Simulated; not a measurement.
# P2F (quartet): trial inputs and their diagnosis at a displaced geometry (v2)

3 inputs are run for P2F (quartet) as typed; the log has to tell whether the result can be used and what must change.

Program: an electronic-structure code, Gaussian basis. Level of theory: the settings change from run to run. These are calculated values, not measurements.

33 further runs of the same task are left out: 11 for a known fault of the program, 10 that didn't finish, 12 set aside as unsound or not needed.

### Step 1. The geometry

The geometry is a PBE0/def2-TZVP stationary point (not a proven minimum) with its atoms shifted at random (size 0.100 Å).

3 atoms, charge 0, spin multiplicity 4.

Atoms are counted from 1 here; the program's logs count them from 0.

Bond lengths: F1–P2 1.617 Å, P2–P3 2.298 Å. Angles: F1–P2–P3 96.7°.

Geometry (Å):

```xyz
3

F     0.09686   -0.76521    1.40112
P    -0.06802    0.65200    0.64019
P     0.00860   -0.18264   -1.49960
```

### Step 2. Attempt 1

Input file in.yaml:

```yaml
crystal:
  periodic: [false, false, false]
  atoms:
    - {symbol: F, position_ang: [0.096859, -0.765206, 1.401116]}
    - {symbol: P, position_ang: [-0.068015, 0.652000, 0.640191]}
    - {symbol: P, position_ang: [0.008605, -0.182644, -1.499595]}
basis:
  gaussian: {orbitals: cc-pVDZ}
magnetization: {spin_polarized: false, initial_magnetization: 3}
correlation: {method: fic_mrcisd_q, electrons: outside_noble_gas, active_space: {window: {electrons: 23, orbitals: 14}}}
scf: {lower_state_search: off}
```

Launch:

```console
dft run in.yaml --threads 1 --pin off --events-out ev --progress --plain --max-ram 2393MiB
```

Standard output:

```text
Functional definition: HF
  name "HF"
  cite "Fock, Z. Phys. 61, 126 (1930) doi:10.1007/BF01340294"
  parent pbe
  exchange = exact_x
  correlation = 0
these checks for a lower state are left out or cut short: stability, starts, cluster_reference, orbital_swaps, neighbouring_geometries, increment
516 factors; integrals over basis functions are off by at most 1.1e-3 eV
mean field evaluation 1: about -21247.2227 eV, gradient 2.2e1 eV
mean field evaluation 2: about -21247.2606 eV, gradient 2.2e1 eV
mean field evaluation 4: about -21248.5460 eV, gradient 2.1e0 eV
mean field evaluation 8: about -21248.5721 eV, gradient 1.2e-1 eV
mean field -21248.57224483 eV, -780.8706271979 hartree, gradient 5.1e-6 eV, S^2 3.750000; 0 other end points of the search recorded, 0 dependent functions left out
reference -21248.57224483 eV, -780.8706271979 hartree; 21, 18 occupied and 29, 32 virtual orbitals, 516 factors
Error: with the contracted functions of a state the run needs 3.07 GiB of memory, and 2.33 GiB are given
refused for memory
```

Wall time 1.4 s (1 thread of Intel Xeon at 2.50GHz, shared host).

Diagnosis: The program refused it for memory. The method needs more than --max-ram allows. Cure: a smaller space or basis, or more memory.

### Step 3. Attempt 2

Input file in.yaml:

```yaml
crystal:
  periodic: [false, false, false]
  atoms:
    - {symbol: F, position_ang: [0.096859, -0.765206, 1.401116]}
    - {symbol: P, position_ang: [-0.068015, 0.652000, 0.640191]}
    - {symbol: P, position_ang: [0.008605, -0.182644, -1.499595]}
basis:
  gaussian: {orbitals: cc-pVDZ, fitting: {mean_field: def2-universal-jkfit}}
magnetization: {spin_polarized: false, initial_magnetization: 3}
correlation: {method: mp2, frozen_orbitals: {F: 20}}
scf: {lower_state_search: full}
output: {forces: true}
```

Launched as before.

Standard output:

```text
Functional definition: HF
  name "HF"
  cite "Fock, Z. Phys. 61, 126 (1930) doi:10.1007/BF01340294"
  parent pbe
  exchange = exact_x
  correlation = 0
Error: "frozen_orbitals" has no count for P
```

It took 0.09 s on 1 thread of Intel Xeon at 2.50GHz, shared host.

Diagnosis: The run was refused. The frozen-orbital counts are incomplete or too large. To mend it, leave frozen_orbitals out, or give each element a count that its core has.

### Step 4. Attempt 3

Input file in.yaml:

```yaml
crystal:
  periodic: [false, false, false]
  atoms:
    - {symbol: F, position_ang: [0.096859, -0.765206, 1.401116]}
    - {symbol: P, position_ang: [-0.068015, 0.652000, 0.640191]}
    - {symbol: P, position_ang: [0.008605, -0.182644, -1.499595]}
basis:
  gaussian: {orbitals: cc-pVDZ, point_charges: [{charge: -0.50, position_ang: [3.610, -0.086, 0.394]}]}
magnetization: {spin_polarized: false, initial_magnetization: 3}
correlation: {active_space: {window: {electrons: 5, orbitals: 5}, places: [1, 2]}}
```

Same command.

Standard output:

```text
Error: invalid value for `correlation.active_space`: name one of window, places and ras
```

It took 0.07 s on 1 thread of Intel Xeon at 2.50GHz, shared host.

**Diagnosis.** The run was refused. The active space is defined twice. To mend it, keep one definition.

### Step 5. Summary

```
attempt                    level          ended                                                  cause    time
      1  MRCISD+Q(23,14)/cc-pVDZ  out of memory            the method needs more than --max-ram allows   1.4 s
      2      MP2 on ROHF/cc-pVDZ        refused  the frozen-orbital counts are incomplete or too large  0.09 s
      3      CASSCF(5,5)/cc-pVDZ        refused                      the active space is defined twice  0.07 s
```

1 out of memory, 2 refused.
